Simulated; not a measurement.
Results of BLYP (plane waves, PAW) for rock-salt RbF.

Run with plane-wave cutoff 520 eV, 10×10×10 k mesh, Fermi–Dirac smearing 0.01 eV, scalar-relativistic PAW data made under PBE.

Response to compression and expansion:

| V (Å³/atom) | P (GPa) | direct gap at Γ (eV) | smallest gap on the k mesh (eV) |
|---|---|---|---|
| 22.984 | 1.69 | 5.747 | 5.669 |
| 23.473 | 1.06 | 5.645 | 5.588 |
| 23.962 | 0.51 | 5.548 | 5.510 |
| 24.451 | 0.01 | 5.455 | 5.432 |
| 24.940 | -0.43 | 5.366 | 5.350 |
| 25.429 | -0.82 | 5.282 | 5.271 |
| 25.918 | -1.16 | 5.200 | 5.195 |

A straight line through the gaps at Γ against ln V gives a volume deformation potential dE_g(Γ)/d ln V of -4.5 eV: the gap at Γ widens under compression.

Measured, for comparison: band gap 10.3 eV (temperature not stated, no zero-point or thermal correction; as tabulated in Aguado et al. (1998), arXiv:cond-mat/9809176).

Spin–orbit coupling is not included.
